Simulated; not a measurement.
System: rock-salt ScN. Method: revPBE (PAW).

Run with plane-wave cutoff 520 eV, 14×14×14 k mesh, Fermi–Dirac smearing 0.01 eV, scalar-relativistic PAW data made under PBE.

A third-order Birch–Murnaghan fit to the energies gives V0 = 11.665 Å³/atom, B0 = 189 GPa, B′ = 4.1.

```
V (Å³/atom)  P (GPa)
-----------  -------
10.964           ___
11.198          8.43
11.431          4.01
11.664          0.02
11.897           ___
12.131         -6.85
12.364         -9.79
```

Estimate the withheld pressures from this fit; the answers are the runs' own values.


- 10.964, P (GPa): 13.33
- 11.897, P (GPa): -3.59

The formula P = (3/2) B0 (x^(7/3) − x^(5/3)) [1 + (3/4)(B′ − 4)(x^(2/3) − 1)] with x = V0/V meets the computed pressures within 0.04 GPa when these rounded values are put in.

Measured, for comparison: equilibrium volume per atom 11.40 Å³/atom (room temperature, not corrected to a static lattice; as tabulated in Ekuma et al. (2012), arXiv:1206.4277). Computed (rounded) less measured: equilibrium volume per atom +2.4 %.

The computed numbers hold no vibrational or temperature effects.

Cost on a shared machine: about 13 core-seconds (a rough figure).
